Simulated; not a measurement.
A calculation on 1T (CdI2-type) HfSe₂ returned lattice constant a 3.773 Å, lattice parameter c 7.023 Å, formation enthalpy -1.341 eV/atom.

For reference: lattice constant a 3.748 Å (measured, temperature not stated, not corrected to a static lattice; as tabulated in Björkman (2014), arXiv:1406.2436); lattice parameter c 6.153 Å (measured, temperature not stated, zero-point anharmonic expansion removed (computed with revB86b-DF2); no thermal correction; as tabulated in Björkman (2014), arXiv:1406.2436).

Which level of theory produced these numbers?
(A) PBEsol
(B) PBE0
(C) PBE
(D) r²SCAN

C, PBE

The others give: r²SCAN 3.773 Å, 6.459 Å, -1.554 eV/atom; PBE0 3.770 Å, 6.830 Å, -1.543 eV/atom; PBEsol 3.704 Å, 6.204 Å, -1.322 eV/atom.

Unless a cell is named, each level is at its own relaxed cell (PBE 28.86, PBE0 28.02, PBEsol 24.57, r²SCAN 26.54 Å³/atom).

Caveats: an element that serves as reference relaxed to a cell well above its measured volume (r²SCAN, PBE0, PBE); the cell comes from a level without a dispersion term, which matters for the spacing of layers, chains or molecules (r²SCAN, PBE0, PBEsol, PBE). The program's density-functional and Hartree–Fock values are scalar-relativistic unless marked +SOC, with PAW data made under PBE.
